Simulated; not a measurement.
System: 1T (CdI2-type) TiSe2 (undistorted form, which takes a superstructure on cooling). Method: r²SCAN (PAW).

Numerical settings: plane-wave cutoff 500 eV, 12×12×6 k mesh (along the axes of the cell as run), Fermi–Dirac smearing 0.05 eV, scalar-relativistic PAW data made under PBE.

Computed at the level's own relaxed cell.

Question: Estimate the volume per atom, lattice parameter a and lattice parameter c that the calculation returns.

Answer: 
- volume per atom = 23.10 Å³/atom
- lattice parameter a = 3.559 Å
- lattice parameter c = 6.317 Å

Measured, for comparison: lattice constant a 3.536 Å (temperature not stated, no zero-point or thermal correction; as tabulated in Björkman (2014), arXiv:1406.2436); lattice parameter c 5.996 Å (temperature not stated, zero-point anharmonic expansion removed (computed with revB86b-DF2); no thermal correction; as tabulated in Björkman (2014), arXiv:1406.2436). Computed (rounded) less measured: lattice constant a +0.7 %, lattice parameter c +5.4 %.

Note: the cell comes from a level without a dispersion term, which matters for the spacing of layers, chains or molecules; the cell has widely spaced layers and the level no dispersion term, so their spacing and the moduli can rest on weak binding.

Static lattice: no zero-point or thermal effects.

Cost on a shared machine: around 2.5 core-minutes (rough).
